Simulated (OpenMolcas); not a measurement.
# SPW92/6-31G run of CH6Si (methylsilane)

We compute energy and gradient of CH6Si (methylsilane). 

The calculation is run with OpenMolcas 26.06.

8 further runs of the same task are left out: 8 set aside as unsound or not needed.

### 1 The system as given

The species is CH6Si (8 atoms), meant as a singlet with charge 0. As SMILES, `C[SiH3]`. Geometry: relaxed at PBE0-D4/def2-TZVP.

Bond lengths: C1–Si2 1.871 Å, C1–H3 1.092 Å, C1–H4 1.092 Å, C1–H5 1.092 Å, Si2–H6 1.488 Å, Si2–H7 1.488 Å, Si2–H8 1.488 Å. Some angles: C1–Si2–H6 110.7°, C1–Si2–H7 110.7°, C1–Si2–H8 110.7°, Si2–C1–H3 110.8°, Si2–C1–H4 110.8°, Si2–C1–H5 110.8°, H6–Si2–H7 108.2°, H6–Si2–H8 108.2°, H7–Si2–H8 108.2°, H3–C1–H4 108.1°.

### 2 Energy and gradient at SPW92/6-31G

input.xyz

```xyz
8

C     -0.181500     0.239740    -0.940300
Si     0.162420    -0.214550     0.841500
H     -1.240470     0.112510    -1.175580
H      0.395470    -0.391420    -1.619800
H      0.086600     1.280720    -1.133860
H     -0.624960     0.646220     1.765390
H      1.605560    -0.040010     1.159870
H     -0.203110    -1.633210     1.102780
```

job.input

```
* CH6Si Kohn-Sham DFT

&GATEWAY
  BasLib = $CurrDir
  Coord = input.xyz
  Basis = 6-31G
  Group = NoSym

&SEWARD

&SCF
  KSDFT = 2
  1.0 LDA_X
  1.0 LDA_C_PW
  Thresholds = 1e-11 1e-08 1e-08 1e-07
  PrOrbitals = 0

&ALASKA
```

The basis set 6-31G is read from a file made from the Basis Set Exchange's data (not shown).

On the command line:

```
$ export MOLCAS_MEM=1860
$ pymolcas job.input > job.log
```

What values should one expect? Wanted: total energy; dipole moment; HOMO energy; LUMO energy; HOMO–LUMO gap; largest force on an atom.

**Answer.** As computed:

Level: SPW92/6-31G.

| quantity | value |
| --- | --- |
| total energy | -329.54915 Eh |
| dipole moment | 0.83 D |
| HOMO energy | -7.93 eV |
| LUMO energy | 0.52 eV |
| HOMO–LUMO gap | 8.45 eV |
| largest force on an atom | 0.506 eV/Å |

**Reading.** The largest force is 0.51 eV/Å: the shape isn't a stationary point for this species at this level. Experiment gives 0.74 D for the dipole moment (NIST CCCBDB), so the computed value is 0.09 D (12 %) too high.

**Sources of the measured values.**

From NIST CCCBDB, for the gas: dipole moment 0.74 D.

Cost: the OpenMolcas run behind this (8 atoms in its input) took 4.2 s on one thread of Arm Neoverse V2. The host was shared, so the time is rough.
